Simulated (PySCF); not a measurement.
# NOF (nitrosyl fluoride): M06-2X/def2-TZVPP

What is the energy change on altering one bond length of NOF (nitrosyl fluoride) at M06-2X/def2-TZVPP? Input form: a Python script.

The results are computed with PySCF 2.14.0.

5 further runs of the same task are left out: 5 set aside as unsound or not needed. Runs told in other sessions of the task aren't counted.

## (1) The molecule

NOF: 3 atoms, total charge 0, spin state singlet. As SMILES, `O=NF`. The shape is that of a GFN2-xTB optimisation.

Bond lengths: O1–N2 1.139 Å, N2–F3 1.492 Å. Angles: O1–N2–F3 111.3°.

## (2) A single-point energy at M06-2X/def2-TZVPP

job.py reads:

```python
# nitrosyl fluoride
from pyscf import gto, dft

mol = gto.M(
    atom='''
O      1.665302     0.459336     0.967256
N      0.278300    -0.910168     0.054972
F     -1.943621     0.450851    -1.022247
''',
    max_memory=1860,
    verbose=3,
    basis='def2-tzvpp',
    unit='bohr',
)

calc0 = dft.RKS(mol, xc='m06-2x')
calc0.grids.level = 5
calc0.conv_tol = 1e-10
calc0.kernel()
if not calc0.converged:
    calc0 = calc0.newton().run(calc0.mo_coeff, calc0.mo_occ)

e_final = calc0.e_tot
print('E(%s) = %.9f' % ('M06-2X', e_final))
```

On the command line:

```sh
$ OMP_NUM_THREADS=1 python job.py
```

The log of the run:

```text
converged SCF energy = -229.721404386757
E(M06-2X) = -229.721404387
```

Wall time 17 s (1 thread of Arm Neoverse V2, shared host); peak memory 0.47 GiB.

## (3) The distorted shape, same level

job.py reads:

```python
from pyscf import gto, dft

system = gto.M(
    atom='''
O      3.442767    -0.629436     1.828996
N      2.055765    -1.998939     0.916712
F     -1.943621     0.450851    -1.022247
''',
    spin=0,
    basis='def2-tzvpp',
    max_memory=1860,
    verbose=4,
    unit='bohr',
)

mf = dft.RKS(system)
mf.xc = 'm06-2x'
mf.grids.level = 5
mf.conv_tol = 1e-10
mf.kernel()
if not mf.converged:
    mf = mf.newton().run(mf.mo_coeff, mf.mo_occ)

e_tot = mf.e_tot
print('Final energy', e_tot)
```

On the command line:

```sh
$ OMP_NUM_THREADS=1 python job.py
```

The log of the run:

```text
PySCF version 2.14.0

[INPUT] num. atoms = 3
[INPUT] num. electrons = 24
[INPUT] charge = 0
[INPUT] spin (= nelec alpha-beta = 2S) = 0
[INPUT] symmetry False subgroup None
[INPUT] Mole.unit = bohr
[INPUT] Symbol           X                Y                Z      unit          X                Y                Z       unit  Magmom
[INPUT]  1 O      1.821833838907  -0.333083186933   0.967863002064 AA    3.442767000000  -0.629436000000   1.828996000000 Bohr   0.0
[INPUT]  2 N      1.087863989007  -1.057792964819   0.485103099377 AA    2.055765000000  -1.998939000000   0.916712000000 Bohr   0.0
[INPUT]  3 F     -1.028519939866   0.238580074720  -0.540949816331 AA   -1.943621000000   0.450851000000  -1.022247000000 Bohr   0.0

nuclear repulsion = 50.0672778330476
number of shells = 33
number of NR pGTOs = 138
number of NR cGTOs = 93
basis = def2-tzvpp
ecp = {}

******** <class 'pyscf.dft.rks.RKS'> ********
method = RKS
initial guess = minao
damping factor = 0
level_shift factor = 0
DIIS = <class 'pyscf.scf.diis.CDIIS'>
diis_start_cycle = 1
diis_space = 8
diis_damp = 0
SCF conv_tol = 1e-10
SCF conv_tol_grad = None
SCF max_cycles = 50
direct_scf = True
direct_scf_tol = 1e-13
XC library pyscf.dft.libxc version 7.0.0
    S. Lehtola, C. Steigemann, M. J.T. Oliveira, and M. A.L. Marques.,  SoftwareX 7, 1–5 (2018)
XC functionals = m06-2x
    Y. Zhao and D. G. Truhlar.,  Theor. Chem. Acc. 120, 215 (2008)
    Y. Zhao and D. G. Truhlar.,  Theor. Chem. Acc. 120, 215 (2008)
radial grids:
    Treutler-Ahlrichs [JCP 102, 346 (1995); DOI:10.1063/1.469408] (M4) radial grids

becke partition: Becke, JCP 88, 2547 (1988); DOI:10.1063/1.454033
pruning grids: <function nwchem_prune>
grids dens level: 5
symmetrized grids: False
atomic radii adjust function: <function treutler_atomic_radii_adjust>
small_rho_cutoff = 0
Set gradient conv threshold to 1e-05
Initial guess from minao.
tot grids = 128976
init E= -229.65117192178
  HOMO = -0.461982113661257  LUMO = -0.101045828244647  gap/eV = 9.82158
cycle= 1 E= -229.322678469447  delta_E= 0.328  |g|= 1.08  |ddm|= 1.37
  HOMO = -0.0395880642794906  LUMO = -0.0271356325239838  gap/eV = 0.33885
cycle= 2 E= -222.155905149724  delta_E= 7.17  |g|= 4.15  |ddm|= 3.15
  HOMO = -0.3942701020113  LUMO = -0.162637784153701  gap/eV = 6.30304
cycle= 3 E= -229.418181758671  delta_E= -7.26  |g|= 0.895  |ddm|= 3.04
  HOMO = -0.315914842060771  LUMO = -0.189688291870381  gap/eV = 3.43480
cycle= 4 E= -229.537213845165  delta_E= -0.119  |g|= 0.444  |ddm|= 0.424
  HOMO = -0.251010349431241  LUMO = -0.237416586446343  gap/eV = 0.36991
cycle= 5 E= -228.617543920963  delta_E= 0.92  |g|= 2.27  |ddm|= 1.48
  HOMO = -0.27623746653759  LUMO = -0.229896921063579  gap/eV = 1.26099
cycle= 6 E= -229.532921017949  delta_E= -0.915  |g|= 0.579  |ddm|= 0.823
  HOMO = -0.317620424545829  LUMO = -0.204061328531329  gap/eV = 3.09010
cycle= 7 E= -229.601784676897  delta_E= -0.0689  |g|= 0.151  |ddm|= 0.295
  HOMO = -0.328934226045528  LUMO = -0.181449929643272  gap/eV = 4.01325
cycle= 8 E= -229.607404530047  delta_E= -0.00562  |g|= 0.024  |ddm|= 0.13
  HOMO = -0.332502192426414  LUMO = -0.180463205646917  gap/eV = 4.13719
cycle= 9 E= -229.607669604407  delta_E= -0.000265  |g|= 0.00606  |ddm|= 0.0397
  HOMO = -0.331683175253776  LUMO = -0.179943124924623  gap/eV = 4.12906
cycle= 10 E= -229.607713582065  delta_E= -4.4e-05  |g|= 0.00188  |ddm|= 0.0161
  HOMO = -0.331619639592493  LUMO = -0.179866458155958  gap/eV = 4.12941
cycle= 11 E= -229.607725910524  delta_E= -1.23e-05  |g|= 0.00178  |ddm|= 0.0121
  HOMO = -0.331745433364276  LUMO = -0.179791131557575  gap/eV = 4.13489
cycle= 12 E= -229.607727926909  delta_E= -2.02e-06  |g|= 0.000473  |ddm|= 0.0034
  HOMO = -0.331741592128445  LUMO = -0.179803028613132  gap/eV = 4.13446
cycle= 13 E= -229.607728659108  delta_E= -7.32e-07  |g|= 0.000263  |ddm|= 0.00306
  HOMO = -0.331714469274765  LUMO = -0.179805548974942  gap/eV = 4.13365
cycle= 14 E= -229.607728966195  delta_E= -3.07e-07  |g|= 0.000203  |ddm|= 0.00287
  HOMO = -0.331735288535352  LUMO = -0.179801472521992  gap/eV = 4.13433
cycle= 15 E= -229.607729017419  delta_E= -5.12e-08  |g|= 5.27e-05  |ddm|= 0.000826
  HOMO = -0.331738417884225  LUMO = -0.179799377671755  gap/eV = 4.13447
cycle= 16 E= -229.607729022388  delta_E= -4.97e-09  |g|= 1.35e-05  |ddm|= 0.000382
  HOMO = -0.331738895002815  LUMO = -0.179800185008453  gap/eV = 4.13446
cycle= 17 E= -229.607729022443  delta_E= -5.44e-11  |g|= 1.18e-05  |ddm|= 2.55e-05
  HOMO = -0.331738355636372  LUMO = -0.17980023784971  gap/eV = 4.13445
cycle= 18 E= -229.607729022478  delta_E= -3.48e-11  |g|= 1.58e-06  |ddm|= 1.29e-05
  HOMO = -0.331738769262834  LUMO = -0.17980038628352  gap/eV = 4.13445
Extra cycle  E= -229.607729022477  delta_E= 6.25e-13  |g|= 3.26e-06  |ddm|= 2.66e-06
converged SCF energy = -229.607729022477
Final energy -229.60772902247697
```

It took 26 s on 1 thread of Arm Neoverse V2, shared host; peak memory 0.47 GiB.

## (4) Summary of results

Level: M06-2X/def2-TZVPP.

| quantity | value |
| --- | --- |
| first shape: total energy | -229.72140 Eh |
| first shape: dipole moment | 1.52 D |
| first shape: HOMO energy | -11.43 eV |
| first shape: LUMO energy | -2.04 eV |
| first shape: HOMO–LUMO gap | 9.39 eV |
| distorted shape: total energy | -229.60773 Eh |
| distorted shape: dipole moment | 7.64 D |
| distorted shape: HOMO energy | -9.03 eV |
| distorted shape: LUMO energy | -4.89 eV |
| distorted shape: HOMO–LUMO gap | 4.13 eV |
| energy change with the N2–F3 bond stretched from 1.492 to 2.686 Å | 3.093 eV |

**Reading.** With the N2–F3 bond stretched from 1.492 to 2.686 Å the energy rises by 3.09 eV (71 kcal/mol). The first shape isn't relaxed at this level, so the change isn't measured from a minimum. A restricted reference can't describe the breaking bond well at this length.
